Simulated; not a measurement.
Task: PtS$_{2}$ (CdI2 type, space group No. 164) is relaxed with r²SCAN+D4 (plane waves, PAW). What lattice parameters of the conventional cell result?

Result: a = 3.551 Å, c = 5.203 Å.

Task: Give the free coordinates with the occupied sites.

Result: In one choice of origin and axes:

```csv
atom,site,symmetry,x,y,z
Pt,1a,-3m.,0.0000,0.0000,0.0000
S,2d,3m.,0.3333,0.6667,0.2356
```

Task: Is it a metal or does it have a gap at this level?

Result: A gap of 0.87 eV, indirect.

Measured, for comparison: gap (eV) 0.70 [bulk, cited; temperature not stated; as given in Two-dimensional noble-metal chalcogenides and phosphochalcogenides, Angew. Chem. Int. Ed. (2020), anie201914886, PMC7463173] against 0.87; a (Å) 3.542 [temperature not stated; as given in Torbjörn Björkman, The Journal of Chemical Physics (2014), arXiv:1406.2436] against 3.551; c (Å) 5.036 [temperature not stated; as given in Torbjörn Björkman, The Journal of Chemical Physics (2014), arXiv:1406.2436] against 5.203. The calculation is for a static lattice.

Space group P-3m1 (CdI2 type). Symmetry was held in the r²SCAN+D4 relaxation. No spin polarisation was allowed. Spin–orbit coupling is left out wherever it is not named.

Potentials: the later of the program's two PAW sets.
